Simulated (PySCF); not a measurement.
**H2CO (SMILES C=O): SVWN5/def2-TZVPP**

What is the vertical ionisation energy of H2CO at SVWN5/def2-TZVPP? Input form: a Python script.

The results are computed with PySCF 2.14.0.

1 further run of the same task is left out (set aside as unsound or not needed). Runs told in other sessions of the task aren't counted.

**Experimental background.**

NIST CCCBDB quotes, for the gas: vertical ionisation energy 10.88 eV; dipole moment 2.33 D.

The results are compared with them further down.

### 1 The structure to begin with

H2CO: 4 atoms, total charge 0, spin state singlet. SMILES: `C=O`. The shape is that of a PBE0-D4/def2-TZVP optimisation.

Bond lengths: C1–O2 1.195 Å, C1–H3 1.109 Å, C1–H4 1.109 Å. Angles: O2–C1–H3 122.0°, O2–C1–H4 122.0°, H3–C1–H4 116.0°.

### 2 The energy at SVWN5/def2-TZVPP

input.py

```python
from pyscf import gto, dft

system = gto.M(
    atom='''
C   -0.002800  -0.002200  -0.003300
O    0.692000   0.544400   0.801300
H   -0.544800   0.559700  -0.790500
H   -0.144300  -1.101900  -0.007500
''',
    basis='def2-tzvpp',
    max_memory=1860,
    verbose=3,
)

calc0 = dft.RKS(system)
calc0.xc = 'svwn'
calc0.conv_tol = 1e-10
calc0.grids.level = 5
calc0.kernel()
if not calc0.converged:
    calc0 = calc0.newton().run(calc0.mo_coeff, calc0.mo_occ)

etot = calc0.e_tot
print('E = %.10f Eh' % etot)
```

Launch:

```sh
OMP_NUM_THREADS=1 python input.py
```

Output:

```text
converged SCF energy = -113.640678291691
E = -113.6406782917 Eh
```

It took 5.7 s on 1 thread of Arm Neoverse V1, shared host; peak memory 0.28 GiB.

### 3 The doublet cation, same level

job.py

```python
from pyscf import gto, dft

mol = gto.M(
    atom='''
C       -0.002800      -0.002200      -0.003300
O        0.692000       0.544400       0.801300
H       -0.544800       0.559700      -0.790500
H       -0.144300      -1.101900      -0.007500
''',
    spin=1,
    basis='def2-tzvpp',
    verbose=3,
    max_memory=1860,
    charge=1,
)

ks = dft.UKS(mol, xc='svwn')
ks.grids.level = 5
ks.conv_tol = 1e-10
ks.kernel()
if not ks.converged:
    ks = ks.newton().run(ks.mo_coeff, ks.mo_occ)

etot = ks.e_tot
print('E(%s) = %.9f' % ('SVWN5', etot))
```

Launch:

```sh
OMP_NUM_THREADS=1 python job.py
```

Output:

```text
converged SCF energy = -113.240258074148  <S^2> = 0.75386233  2S+1 = 2.0038586
E(SVWN5) = -113.240258074
```

Wall time 9.6 s (1 thread of Arm Neoverse V1, shared host); peak memory 0.28 GiB.

### 4 Outcome

Level: SVWN5/def2-TZVPP.

| quantity | value |
| --- | --- |
| singlet H2CO: total energy | -113.64068 Eh |
| singlet H2CO: dipole moment | 2.20 D |
| singlet H2CO: HOMO energy | -6.27 eV |
| singlet H2CO: LUMO energy | -2.79 eV |
| singlet H2CO: HOMO–LUMO gap | 3.49 eV |
| doublet cation: total energy | -113.24026 Eh |
| doublet cation: HOMO energy (highest over α and β) | -17.22 eV |
| doublet cation: LUMO energy (lowest over α and β) | -15.61 eV |
| doublet cation: ⟨S²⟩ | 0.754 |
| vertical ionisation energy (to the doublet cation) | 10.896 eV |

In words: Removing an electron at fixed nuclei costs 10.90 eV (251 kcal/mol). −ε(HOMO) before ionisation, 6.27 eV, is 4.62 eV below this ionisation energy. The measured vertical value is 10.88 eV (NIST CCCBDB): this level is 0.02 eV (0.1 %) too high. Mulliken charges (singlet H2CO) run from -0.17 on O2 to +0.11 on H3. At SVWN5/def2-TZVPP: Experiment gives 2.33 D for the dipole moment (NIST CCCBDB), so the computed value is 0.13 D (6 %) too low.
